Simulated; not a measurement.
**H3O (doublet): inputs that go wrong at distance O1–H3 along a hydrogen transfer = 1.162 Å**

1 input is run for H3O (doublet) as typed; the log has to tell whether the result can be used and what must change.

Method: the settings change from run to run; program: unnamed code, Gaussian basis.

10 further runs of the same task are left out: 2 for a mislabelled method, 4 that didn't finish, 4 set aside as unsound or not needed.

### 1 The system

The geometry derives from fragments relaxed apart (PBE0/def2-TZVP) and kept rigid, so it is no stationary point. A hydrogen atom is moved between rigid fragments.

4 atoms, charge 0, spin multiplicity 2.

Atoms are counted from 1 here; the program's logs count them from 0.

Bond lengths: O1–H2 0.960 Å, O1–H3 1.162 Å. Angles: H2–O1–H3 105.1°.

### 2 Input 1

in.yaml reads:

```yaml
crystal:
  periodic: [false, false, false]
  atoms:
    - {symbol: O, position_ang: [-0.163706, -0.049094, 0.000000]}
    - {symbol: H, position_ang: [-0.413016, 0.877481, 0.000000]}
    - {symbol: H, position_ang: [0.998294, -0.049094, 0.000000]}
    - {symbol: H, position_ang: [2.013294, -0.049094, 0.000000]}
basis:
  gaussian: {orbitals: 6-31G}
magnetization: {spin_polarized: false, initial_magnetization: 1}
correlation: {method: fic_mrcisd_q, electrons: valence, active_space: {window: {electrons: 4, orbitals: 3}}}
```

Run with:

```sh
$ dft run in.yaml --threads 1 --pin off --events-out ev --progress --plain --max-ram 2393MiB
```

The program printed:

```text
Functional definition: HF
  name "HF"
  cite "Fock, Z. Phys. 61, 126 (1930) doi:10.1007/BF01340294"
  parent pbe
  exchange = exact_x
  correlation = 0
171 factors; integrals over basis functions are off by at most 6.6e-4 eV
mean field evaluation 1: about -2077.9591 eV, gradient 2.7e1 eV
mean field evaluation 2: about -2077.9606 eV, gradient 2.7e1 eV
mean field evaluation 4: about -2079.8057 eV, gradient 1.6e0 eV
mean field evaluation 8: about -2079.8441 eV, gradient 2.6e-1 eV
mean field evaluation 16: about -2078.5807 eV, gradient 2.9e0 eV
mean field evaluation 32: about -2078.5807 eV, gradient 2.9e0 eV
mean field -2079.84618424 eV, -76.4329375006 hartree, gradient 1.4e-6 eV, S^2 0.750000; 4 other end points of the search recorded, 0 dependent functions left out
reference -2079.84618424 eV, -76.4329375006 hartree; 6, 5 occupied and 9, 10 virtual orbitals, 171 factors
Error: 4 electrons in 3 orbitals form no window around the highest filled level of the reference
```

Run time: 0.09 s. Hardware: 1 thread of Arm Neoverse V1, shared host.

**Diagnosis.** The run stopped with an error. The active window can't be built from these electrons and orbitals. Cure: choose counts that fit the spin, the electrons and the basis.

### 3 Summary

```tsv
input	level	ended	cause	time
1	MRCISD+Q(4,3)/6-31G	stopped by an error	the active window can't be built from these electrons and orbitals	0.09 s
```

1 stopped by an error.
